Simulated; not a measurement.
Property card for Li2O

Li2O:
```cif
data_Li2O
_chemical_formula_sum 'O1 Li2'
_space_group_name_H-M_alt 'P 1'
_space_group_IT_number 1
_cell_length_a 3.23342
_cell_length_b 3.23342
_cell_length_c 3.23342
_cell_angle_alpha 60.000
_cell_angle_beta 60.000
_cell_angle_gamma 60.000
loop_
_space_group_symop_operation_xyz
  'x, y, z'
loop_
_atom_site_label
_atom_site_type_symbol
_atom_site_fract_x
_atom_site_fract_y
_atom_site_fract_z
_atom_site_occupancy
O1 O 0.00000 0.00000 0.00000 1
Li1 Li 0.25000 0.25000 0.25000 1
Li2 Li 0.75000 0.75000 0.75000 1
```

Space group Fm-3m (No. 225), anti-fluorite; conventional cell a = b = c = 4.5727 Å, α = β = γ = 90.00°.

Method: r²SCAN in a plane-wave PAW code. The cell and atoms are relaxed at this level. Other levels are named where they apply.

### Cell and energy

- Volume per atom = 7.97 Å³
- Density = 2.08 g/cm³
- Formation energy from the elements (no fitted shifts) = -1966 meV/atom

### Electronic structure

* **Band gap**: 5.77 eV (indirect)
* **Valence-band maximum**: at Γ
* **Conduction-band minimum**: at X (3 equivalent valleys)
* **Smallest direct gap on the standard path**: 6.20 eV
* **Electron effective mass**: 0.43, 0.43, 0.81 mₑ (principal values)
* **Weight of the conduction-edge state by species (Voronoi cells)**: Li 82 %, O 18 %
* **Hole effective mass, band 1 of 3 at the edge**: 1.8 along [100], 14 along [110], 4.3 along [111] (mₑ)
* **Hole effective mass, band 2 of 3 at the edge**: 1.8 along [100], 1.8 along [110], 4.3 along [111] (mₑ)
* **Hole effective mass, band 3 of 3 at the edge**: 0.96 along [100], 0.65 along [110], 0.59 along [111] (mₑ)
* **Weight of the valence-edge state by species (Voronoi cells)**: O 89 %, Li 11 %
* **HSE06 gap on the r²SCAN cell**: 6.65 eV

### Mechanics

- Bulk modulus (Birch–Murnaghan fit) = 87.1 GPa
- Pressure derivative B′ = 3.9

### Charges

Bader charges: O -1.73, Li +0.87 e

Measured values beside these (the calculation is for a static lattice, so differences also hold thermal and zero-point effects unless the basis says static lattice):

| quantity | measured | r²SCAN | basis and source |
|---|---|---|---|
| gap (eV) | 8.00 | 5.77; HSE06 6.65 | temperature not stated; as given in arXiv:1807.05623 |
| a (Å) | 4.573 | 4.573 | 0 K or low temperature; a(T) extrapolated to 0 K; zero-point expansion not removed; as given in Alok Shukla, Michael Dolg, Peter Fulde et al., The Journal of Chemical Physics (1998), arXiv:cond-mat/9803380 |
| B₀ (GPa) | 89.0 | 87.1 | 0 K or low temperature; extrapolated to 0 K; zero-point effect not removed; as given in Alok Shukla, Michael Dolg, Peter Fulde et al., The Journal of Chemical Physics (1998), arXiv:cond-mat/9803380 |

The cell was relaxed with r²SCAN under the symmetry of its start. The references are the lowest solids computed at this level, not always the standard phases (solids in place of the gases).

Potentials: the later of the program's two PAW sets.
